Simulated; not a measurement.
According to PBEsol in a plane-wave PAW code, Ca in the fcc (Cu type) structure (Fm-3m) relaxes to a = 5.455 Å. Ca has 12 nearest neighbours from 3.86 Å (cuboctahedral).

Electronic character: metallic (no gap).

An equation-of-state fit gives a bulk modulus of 17.9 GPa. The relaxed-ion elastic constants in GPa are C11 = 23.1, C12 = 15.7, C44 = 16.2. The elastic constants imply a Debye temperature near 227 K.

Measured, for comparison: a (Å) 5.553 [static lattice; 0 K; as given in Gábor I. Csonka, John P. Perdew, Adrienn Ruzsinszky et al., Physical Review B (2009), arXiv:0903.4037] against 5.455; B₀ (GPa) 18.6 [static lattice; 0 K; sources disagree; as given in H. Levämäki, M. P. J. Punkkinen, K. Kokko et al., Physical Review B (2014), arXiv:1402.3671] against 17.9; C44 (GPa) 16.0 [temperature not stated; as given in Travis E. Jones, Mark E. Eberhart, Dennis P. Clougherty, Physical Review Letters (2010), arXiv:1012.0803] against 16.2. The calculation is for a static lattice.

The cell was relaxed with PBEsol under the symmetry of its start. As this level gives no gap, shear constants depend on the k-mesh and smearing (Fermi–Dirac, 0.1 eV here).

Potentials: the later of the program's two PAW sets.
